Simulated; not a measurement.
hcp Sc, treated with r²SCAN (PAW).

Numerical settings: plane-wave cutoff 600 eV, 24×24×12 k mesh (along the axes of the cell as run), Fermi–Dirac smearing of width 0.023 eV, scalar-relativistic PAW data made under PBE.

Computed at the level's own relaxed cell.

```xyz
2
Lattice="3.3292 0.0000 0.0000 -1.6646 2.8831 0.0000 0.0000 0.0000 5.1916" Properties=species:S:1:pos:R:3 pbc="T T T"
Sc     1.6646     0.9610     3.8937
Sc     0.0000     1.9221     1.2979
```

Question: Give the elastic tensor (Voigt notation, GPa, ions relaxed, in the Cartesian axes of the cell as printed).

Answer: 
```
   99.6    42.9    29.3     0.0     0.0     0.0
   42.9    99.6    29.3     0.0     0.0     0.0
   29.3    29.3    94.3     0.0     0.0     0.0
    0.0     0.0     0.0    23.6     0.0     0.0
    0.0     0.0     0.0     0.0    23.6     0.0
    0.0     0.0     0.0     0.0     0.0    28.4
```

Measured, for comparison: elastic constant C11 99 GPa, elastic constant C44 28 GPa, elastic constant C33 107 GPa (temperature not stated, not corrected to a static lattice; as tabulated in Mehl and Papaconstantopoulos (1996), arXiv:mtrl-th/9602003). Computed less measured: elastic constant C11 +0.6 %, elastic constant C44 -16 %, elastic constant C33 -12 %. A static lattice is as a rule a little smaller and stiffer than an uncorrected measurement, which can account for part of this in the elastic constant C11.

Static lattice: no zero-point or thermal effects.
